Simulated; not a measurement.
**AlHO (singlet): correlated methods under varied settings at distance Al1–H3 = 1.741 Å**

What do other methods and options give for AlHO (singlet) at this geometry, and how long do they take?

Computed with an electronic-structure code, Gaussian basis. Level: the settings change from run to run.

24 further runs of the same task are left out: 6 for a known fault of the program, 2 for a mislabelled method, 9 that didn't finish, 7 set aside as unsound or not needed.

## (1) The geometry

The geometry derives from a PBE0/def2-TZVP stationary point (not a proven minimum). One bond is set to the value named and the two fragments are kept rigid.

3 atoms, charge 0, spin multiplicity 1.

Atoms are counted from 1 here; the program's logs count them from 0.

Bond lengths: Al1–O2 1.594 Å, Al1–H3 1.741 Å. Angles: O2–Al1–H3 180.0°.

As a file:

```csv
atom,x (Å),y (Å),z (Å)
Al1,0.0000,0.0000,-0.0491
O2,0.0000,0.0000,-1.6428
H3,0.0000,0.0000,1.6919
```

## (2) BCCD(T) on RHF/def2-TZVP

Contents of in.yaml:

```yaml
crystal:
  periodic: [false, false, false]
  atoms:
    - {symbol: Al, position_ang: [0.000000, 0.000000, -0.049084]}
    - {symbol: O, position_ang: [0.000000, 0.000000, -1.642832]}
    - {symbol: H, position_ang: [0.000000, 0.000000, 1.691916]}
basis:
  gaussian: {orbitals: def2-TZVP}
magnetization: {spin_polarized: false}
correlation: {method: bccd_t, electrons: valence}
```

Command:

```console
$ dft run in.yaml --threads 1 --pin off --events-out ev --progress --plain --max-ram 2393MiB
```

The program printed, cut to the lines that bear on the results:

```text
Functional definition: HF
  name "HF"
  cite "Fock, Z. Phys. 61, 126 (1930) doi:10.1007/BF01340294"
  parent pbe
[...]
480 factors; integrals over basis functions are off by at most 1.3e-3 eV
[...]
mean field -8635.67347112 eV, -317.3551465940 hartree, gradient 1.2e-6 eV, S^2 0.000000; 0 other end points of the search recorded, 0 dependent functions left out
6 core orbitals not correlated: weight in the atoms' cores, before any rotation towards them, 1.000 or more for the frozen orbitals, at most 0.000 for the correlated occupied ones
reference -8635.67347112 eV, -317.3551465940 hartree; 5, 5 occupied and 63, 63 virtual orbitals, 480 factors
second order -8.88086994 eV of doubles, -0.00000000 eV of singles
cycle   1  -8.26738386 eV  change    6.1e-1 eV  update   1.5e-1
[...]
cycle  12  -8.79636226 eV  change    7.0e-7 eV  update   5.3e-6
perturbative correction -0.51357094 eV, -0.0188733838 hartree
Total energy: -8644.98340432 eV, -317.6972803284 hartree
```

It took 1.4 s on 1 thread of Arm Neoverse V1, shared host.

From the report: correlation -9.3099 eV; largest double amplitude 0.05.

## (3) CCSD(T) on UHF/6-31G

in.yaml: that of step 2 with these lines changed.

```diff
@@ -7,4 +7,5 @@
 basis:
-  gaussian: {orbitals: def2-TZVP}
-magnetization: {spin_polarized: false}
-correlation: {method: bccd_t, electrons: valence}
+  gaussian: {orbitals: 6-31G, fitting: {mean_field: def2-universal-jkfit}}
+magnetization: {spin_polarized: true, initial_magnetization: 0}
+correlation: {method: ccsd_t, electrons: all}
+scf: {omitted_lower_state_checks: [cluster_reference]}
```

Same command.

The program printed, cut to the lines that bear on the results:

```text
Functional definition: HF
  name "HF"
  cite "Fock, Z. Phys. 61, 126 (1930) doi:10.1007/BF01340294"
  parent pbe
[...]
223 factors; integrals over basis functions are off by at most 1.0e-1 eV
[...]
mean field -8632.51771918 eV, -317.2391748492 hartree, gradient 2.3e-6 eV, S^2 0.000000; 10 other end points of the search recorded, 0 dependent functions left out
reference -8632.51771918 eV, -317.2391748492 hartree; 11, 11 occupied and 13, 13 virtual orbitals, 223 factors
second order -5.52487765 eV of doubles, -0.00000000 eV of singles
cycle   1  -4.75185509 eV  change    7.7e-1 eV  update   2.0e-1
[...]
cycle  11  -5.38879386 eV  change    4.2e-6 eV  update   1.0e-5
perturbative correction -0.29803829 eV, -0.0109527053 hartree
Total energy: -8638.20455133 eV, -317.4481620762 hartree
Checks for a lower state left out: cluster_reference
```

It took 0.79 s on 1 thread of Arm Neoverse V1, shared host.

From the report: ⟨S²⟩ of the determinant 0.000 (pure singlet: 0.00); correlation -5.6868 eV; T1 0.028; largest double amplitude 0.07.

## (4) CCSD(T) on UHF/STO-3G

Contents of in.yaml:

```yaml
crystal:
  periodic: [false, false, false]
  atoms:
    - {symbol: Al, position_ang: [0.000000, 0.000000, -0.049084]}
    - {symbol: O, position_ang: [0.000000, 0.000000, -1.642832]}
    - {symbol: H, position_ang: [0.000000, 0.000000, 1.691916]}
basis:
  gaussian: {orbitals: STO-3G}
magnetization: {spin_polarized: true, initial_magnetization: 0}
hamiltonian: {pseudopotentials: {relativity: none}}
correlation: {method: ccsd_t, electrons: outside_noble_gas, diis_vectors: 4}
scf: {omitted_lower_state_checks: [cluster_reference]}
output: {forces: true}
```

Same command.

The program printed, cut to the lines that bear on the results:

```text
Functional definition: HF
  name "HF"
  cite "Fock, Z. Phys. 61, 126 (1930) doi:10.1007/BF01340294"
  parent pbe
[...]
177 factors; integrals over basis functions are off by at most 2.7e-5 eV
[...]
mean field -8525.67501886 eV, -313.3127780331 hartree, gradient 2.1e-6 eV, S^2 0.000000; 9 other end points of the search recorded, 0 dependent functions left out
6 core orbitals not correlated: weight in the atoms' cores, before any rotation towards them, 1.000 or more for the frozen orbitals, at most 0.000 for the correlated occupied ones
reference -8525.67501886 eV, -313.3127780331 hartree; 5, 5 occupied and 4, 4 virtual orbitals, 177 factors
second order -3.40585708 eV of doubles, -0.00000000 eV of singles
cycle   1  -2.83440478 eV  change    5.7e-1 eV  update   2.3e-1
[...]
cycle  16  -3.61180905 eV  change    1.2e-7 eV  update   7.6e-8
perturbative correction -0.53766307 eV, -0.0197587532 hartree
[...]
Total energy: -8529.82449098 eV, -313.4652683208 hartree
Atom 0 at     0.000000     0.000000    -0.049084 Å, force    -0.000000    -0.000000     2.697561 eV/Å
Atom 1 at     0.000000     0.000000    -1.642832 Å, force     0.000000     0.000000     0.560416 eV/Å
Atom 2 at     0.000000     0.000000     1.691916 Å, force     0.000000     0.000000    -3.257977 eV/Å
Dipole moment:     0.000000     0.000000     0.327597 e Å
Checks for a lower state left out: cluster_reference
```

Wall time 0.52 s (1 thread of Arm Neoverse V1, shared host).

From the report: ⟨S²⟩ of the determinant 0.000 (pure singlet: 0.00); correlation -4.1495 eV; T1 0.049; largest double amplitude 0.11.

## (5) CCSD on UHF/6-31G

Contents of in.yaml:

```yaml
crystal:
  periodic: [false, false, false]
  atoms:
    - {symbol: Al, position_ang: [0.000000, 0.000000, -0.049084]}
    - {symbol: O, position_ang: [0.000000, 0.000000, -1.642832]}
    - {symbol: H, position_ang: [0.000000, 0.000000, 1.691916]}
basis:
  gaussian: {orbitals: 6-31G}
magnetization: {spin_polarized: true, initial_magnetization: 0}
correlation: {method: ccsd, electrons: valence, diis_vectors: 2}
output: {forces: true}
```

Launched as before.

The program printed, cut to the lines that bear on the results:

```text
Functional definition: HF
  name "HF"
  cite "Fock, Z. Phys. 61, 126 (1930) doi:10.1007/BF01340294"
  parent pbe
[...]
248 factors; integrals over basis functions are off by at most 1.0e-4 eV
[...]
mean field -8632.51853275 eV, -317.2392047475 hartree, gradient 1.9e-6 eV, S^2 0.000000; 10 other end points of the search recorded, 0 dependent functions left out
determinant -8632.51853275 eV, -317.2392047475 hartree, with singles and doubles -8637.80048768 eV, -317.4333130110 hartree
determinant -8630.41630757 eV, -317.1619493969 hartree, with singles and doubles -8634.02695236 eV, -317.2946381457 hartree
determinant -8629.71599847 eV, -317.1362135121 hartree, with singles and doubles -8633.18640066 eV, -317.2637484404 hartree
6 core orbitals not correlated: weight in the atoms' cores, before any rotation towards them, 1.000 or more for the frozen orbitals, at most 0.000 for the correlated occupied ones
reference -8632.51853275 eV, -317.2392047475 hartree; 5, 5 occupied and 13, 13 virtual orbitals, 248 factors
second order -5.41137276 eV of doubles, -0.00000000 eV of singles
cycle   1  -5.28347563 eV  change   -1.5e-3 eV  update   1.6e-3
[...]
cycle  14  -5.28378510 eV  change    1.2e-6 eV  update   4.8e-7
[...]
Total energy: -8637.80231785 eV, -317.4333802684 hartree
Atom 0 at     0.000000     0.000000    -0.049084 Å, force    -0.000000     0.000000     4.625942 eV/Å
Atom 1 at     0.000000     0.000000    -1.642832 Å, force     0.000000    -0.000000    -3.221978 eV/Å
Atom 2 at     0.000000     0.000000     1.691916 Å, force    -0.000000     0.000000    -1.403964 eV/Å
Dipole moment:    -0.000000     0.000000     0.876385 e Å
```

It took 1.4 s on 1 thread of Arm Neoverse V1, shared host.

From the report: ⟨S²⟩ of the determinant 0.000 (pure singlet: 0.00); correlation -5.2838 eV; T1 0.041; largest double amplitude 0.07.

## (6) CCSD on RHF/6-31G

in.yaml: that of step 5 with these lines changed.

```diff
@@ -8,4 +8,5 @@
   gaussian: {orbitals: 6-31G}
-magnetization: {spin_polarized: true, initial_magnetization: 0}
-correlation: {method: ccsd, electrons: valence, diis_vectors: 2}
+magnetization: {spin_polarized: false}
+correlation: {method: ccsd, electrons: all}
+scf: {omitted_lower_state_checks: [cluster_reference]}
 output: {forces: true}
```

Launched as before.

The program printed, cut to the lines that bear on the results:

```text
Functional definition: HF
  name "HF"
  cite "Fock, Z. Phys. 61, 126 (1930) doi:10.1007/BF01340294"
  parent pbe
[...]
248 factors; integrals over basis functions are off by at most 1.0e-4 eV
[...]
mean field -8632.51853275 eV, -317.2392047475 hartree, gradient 2.4e-6 eV, S^2 0.000000; 0 other end points of the search recorded, 0 dependent functions left out
reference -8632.51853275 eV, -317.2392047475 hartree; 11, 11 occupied and 13, 13 virtual orbitals, 248 factors
second order -5.52550272 eV of doubles, -0.00000000 eV of singles
cycle   1  -4.75178047 eV  change    7.7e-1 eV  update   2.0e-1
[...]
cycle  13  -5.38845719 eV  change   -5.6e-6 eV  update   1.5e-6
[...]
Total energy: -8637.90698994 eV, -317.4372268966 hartree
Atom 0 at     0.000000     0.000000    -0.049084 Å, force     0.000000     0.000000     4.673592 eV/Å
Atom 1 at     0.000000     0.000000    -1.642832 Å, force    -0.000000     0.000000    -3.262610 eV/Å
Atom 2 at     0.000000     0.000000     1.691916 Å, force    -0.000000    -0.000000    -1.410982 eV/Å
Dipole moment:    -0.000000     0.000000     0.876822 e Å
Checks for a lower state left out: cluster_reference
```

It took 0.48 s on 1 thread of Arm Neoverse V1, shared host.

From the report: correlation -5.3885 eV; T1 0.028; largest double amplitude 0.07.

## (7) HF/6-31G

in.yaml: that of step 6 with these lines changed.

```diff
@@ -9,4 +9,3 @@
 magnetization: {spin_polarized: false}
-correlation: {method: ccsd, electrons: all}
-scf: {omitted_lower_state_checks: [cluster_reference]}
-output: {forces: true}
+hamiltonian: {xc: hf}
+output: {forces: true, orbitals: {seedname: orbitals}}
```

Launched as before.

The program printed, cut to the lines that bear on the results:

```text
Functional definition: HF
  name "HF"
  cite "Fock, Z. Phys. 61, 126 (1930) doi:10.1007/BF01340294"
  parent pbe
[...]
248 factors; integrals over basis functions are off by at most 1.0e-4 eV
[...]
mean field -8632.51853275 eV, -317.2392047475 hartree, gradient 2.4e-5 eV, S^2 0.000000; 0 other end points of the search recorded, 0 dependent functions left out
[...]
reference -8632.51853275 eV, -317.2392047475 hartree; 11, 11 occupied and 13, 13 virtual orbitals, 248 factors
Total energy: -8632.51853275 eV, -317.2392047475 hartree
Atom 0 at     0.000000     0.000000    -0.049084 Å, force     0.000000     0.000000     3.484154 eV/Å
Atom 1 at     0.000000     0.000000    -1.642832 Å, force     0.000000    -0.000000    -1.513144 eV/Å
Atom 2 at     0.000000     0.000000     1.691916 Å, force    -0.000000     0.000000    -1.971010 eV/Å
Dipole moment:     0.000000    -0.000000     1.127731 e Å
```

Wall time 0.18 s (1 thread of Arm Neoverse V1, shared host).

## (8) MRCISD+Q(relaxed)(4,2)/cc-pVDZ

Contents of in.yaml:

```yaml
crystal:
  periodic: [false, false, false]
  atoms:
    - {symbol: Al, position_ang: [0.000000, 0.000000, -0.049084]}
    - {symbol: O, position_ang: [0.000000, 0.000000, -1.642832]}
    - {symbol: H, position_ang: [0.000000, 0.000000, 1.691916]}
basis:
  gaussian: {orbitals: cc-pVDZ}
correlation: {method: fic_mrcisd_q_relaxed, electrons: outside_noble_gas, active_space: {window: {electrons: 4, orbitals: 2}}}
```

The command is unchanged.

The program printed, cut to the lines that bear on the results:

```text
Functional definition: HF
  name "HF"
  cite "Fock, Z. Phys. 61, 126 (1930) doi:10.1007/BF01340294"
  parent pbe
[...]
351 factors; integrals over basis functions are off by at most 9.3e-4 eV
[...]
mean field -8634.37768219 eV, -317.3075272292 hartree, gradient 2.2e-6 eV, S^2 0.000000; 0 other end points of the search recorded, 0 dependent functions left out
reference -8634.37768219 eV, -317.3075272292 hartree; 11, 11 occupied and 26, 26 virtual orbitals, 351 factors
state -8634.37768219 eV, -317.3075272292 hartree
contracted CI cycle   1: correlation 0.00000000 eV, 0.0000000000 hartree, residual 2.66e1 eV
contracted CI cycle   2: correlation -6.40493759 eV, -0.2353771152 hartree, residual 4.75e0 eV
contracted CI cycle   3: correlation -6.75730108 eV, -0.2483262344 hartree, residual 1.85e0 eV
contracted CI cycle   4: correlation -6.80966570 eV, -0.2502505987 hartree, residual 6.90e-1 eV
contracted CI cycle   5: correlation -6.81839947 eV, -0.2505715588 hartree, residual 2.34e-1 eV
contracted CI cycle   6: correlation -6.81930204 eV, -0.2506047277 hartree, residual 7.58e-2 eV
contracted CI cycle   7: correlation -6.81939473 eV, -0.2506081340 hartree, residual 2.67e-2 eV
contracted CI cycle   8: correlation -6.81940779 eV, -0.2506086138 hartree, residual 9.20e-3 eV
contracted CI cycle   9: correlation -6.81940925 eV, -0.2506086676 hartree, residual 3.39e-3 eV
contracted CI cycle  10: correlation -6.81940946 eV, -0.2506086753 hartree, residual 1.09e-3 eV
contracted CI cycle  11: correlation -6.81940948 eV, -0.2506086761 hartree, residual 3.74e-4 eV
contracted CI cycle  12: correlation -6.81940948 eV, -0.2506086762 hartree, residual 1.39e-4 eV
state -8634.37768219 eV, -317.3075272292 hartree; corrected -8641.90333336 eV, -317.5840898086 hartree
WARN: 2 active orbitals are nearly empty or full. The corrections depend on them more than the energy does, and are more stable in an active space without them
Total energy: -8641.90333336 eV, -317.5840898086 hartree
```

Run time: 0.57 s. Hardware: 1 thread of Arm Neoverse V1, shared host.

From the report: 1 determinant; active occupations 2.00, 2.00. The report marks this result as in doubt.

## (9) MP2 on UHF/6-31++G**

Contents of in.yaml:

```yaml
crystal:
  periodic: [false, false, false]
  atoms:
    - {symbol: Al, position_ang: [0.000000, 0.000000, -0.049084]}
    - {symbol: O, position_ang: [0.000000, 0.000000, -1.642832]}
    - {symbol: H, position_ang: [0.000000, 0.000000, 1.691916]}
basis:
  gaussian: {orbitals: "6-31++G**"}
magnetization: {spin_polarized: true, initial_magnetization: 0}
correlation: {method: mp2, electrons: outside_noble_gas}
output: {forces: true}
```

Launched as before.

The program printed, cut to the lines that bear on the results:

```text
Functional definition: HF
  name "HF"
  cite "Fock, Z. Phys. 61, 126 (1930) doi:10.1007/BF01340294"
  parent pbe
[...]
401 factors; integrals over basis functions are off by at most 1.3e-3 eV
[...]
mean field -8634.23804099 eV, -317.3023955097 hartree, gradient 2.1e-6 eV, S^2 0.000000; 10 other end points of the search recorded, 0 dependent functions left out
6 core orbitals not correlated: weight in the atoms' cores, before any rotation towards them, 1.000 or more for the frozen orbitals, at most 0.000 for the correlated occupied ones
reference -8634.23804099 eV, -317.3023955097 hartree; 5, 5 occupied and 37, 37 virtual orbitals, 401 factors
second order -7.25806690 eV of doubles, -0.00000000 eV of singles
[...]
Total energy: -8641.49610789 eV, -317.5691245486 hartree
Atom 0 at     0.000000     0.000000    -0.049084 Å, force     0.000000     0.000000     3.864669 eV/Å
Atom 1 at     0.000000     0.000000    -1.642832 Å, force    -0.000000    -0.000000    -1.890162 eV/Å
Atom 2 at     0.000000     0.000000     1.691916 Å, force     0.000000     0.000000    -1.974507 eV/Å
Dipole moment:    -0.000000    -0.000000     0.900556 e Å
```

It took 1.4 s on 1 thread of Arm Neoverse V1, shared host.

From the report: ⟨S²⟩ of the determinant 0.000 (pure singlet: 0.00).

## (10) CCSDT on UHF/6-31G

in.yaml: that of step 9 with these lines changed.

```diff
@@ -7,5 +7,4 @@
 basis:
-  gaussian: {orbitals: "6-31++G**"}
+  gaussian: {orbitals: 6-31G}
 magnetization: {spin_polarized: true, initial_magnetization: 0}
-correlation: {method: mp2, electrons: outside_noble_gas}
-output: {forces: true}
+correlation: {method: ccsdt, electrons: all, diis_vectors: 4}
```

The command is unchanged.

The program printed, cut to the lines that bear on the results:

```text
Functional definition: HF
  name "HF"
  cite "Fock, Z. Phys. 61, 126 (1930) doi:10.1007/BF01340294"
  parent pbe
[...]
446 factors; integrals over basis functions are off by at most 6.4e-8 eV
[...]
mean field -8632.51865682 eV, -317.2392093068 hartree, gradient 2.0e-6 eV, S^2 0.000000; 10 other end points of the search recorded, 0 dependent functions left out
determinant -8632.51865682 eV, -317.2392093068 hartree, with singles and doubles -8637.90532889 eV, -317.4371658542 hartree
determinant -8630.41643213 eV, -317.1619539746 hartree, with singles and doubles -8634.13709652 eV, -317.2986858688 hartree
determinant -8629.71613364 eV, -317.1362184796 hartree, with singles and doubles -8633.29191072 eV, -317.2676258634 hartree
reference -8632.51865682 eV, -317.2392093068 hartree; 11, 11 occupied and 13, 13 virtual orbitals, 446 factors
second order -5.52556584 eV of doubles, -0.00000000 eV of singles
cycle   1  -4.75183029 eV  change    7.7e-1 eV  update   2.2e-1
[...]
cycle  17  -5.70750010 eV  change    1.2e-6 eV  update   2.0e-6
Total energy: -8638.22615691 eV, -317.4489560666 hartree
```

It took 7 s on 1 thread of Arm Neoverse V1, shared host.

From the report: ⟨S²⟩ of the determinant 0.000 (pure singlet: 0.00); correlation -5.7075 eV; T1 0.026; largest double amplitude 0.08.

## (11) All runs side by side

Where basis and cores are those of an earlier FCI/6-31G run (-8638.1442 eV), and the state is the same kind, the miss against it is given. † marks a result that the program doubts.

```
                           level         correlated  functions  energy (eV)  from FCI (meV)    time
        BCCD(T) on RHF/def2-TZVP            valence         74   -8644.9834                   1.4 s
            CCSD(T) on UHF/6-31G                all         24   -8638.2046                  0.79 s
           CCSD(T) on UHF/STO-3G  outside noble gas         15   -8529.8245                  0.52 s
               CCSD on UHF/6-31G            valence         24   -8637.8023           341.8   1.4 s
               CCSD on RHF/6-31G                all         24   -8637.9070                  0.48 s
                        HF/6-31G                            24   -8632.5185          5625.6  0.18 s
MRCISD+Q(relaxed)(4,2)/cc-pVDZ †  outside noble gas         37   -8641.9033                  0.57 s
            MP2 on UHF/6-31++G**  outside noble gas         48   -8641.4961                   1.4 s
              CCSDT on UHF/6-31G                all         24   -8638.2262                     7 s
```

## (12) Summary of results

| quantity | value |
| --- | --- |
| runs | 9 |
| quickest | HF/6-31G, 0.18 s |
| slowest | CCSDT on UHF/6-31G, 7 s |

What this shows: Total energies in different bases, with other cores or another treatment of relativity can't be set against each other. CCSDT on UHF/6-31G took 39 times as long as HF/6-31G; the jobs differ in more than the method. Hartree-Fock, CASSCF and CASCI lack dynamic correlation by design.
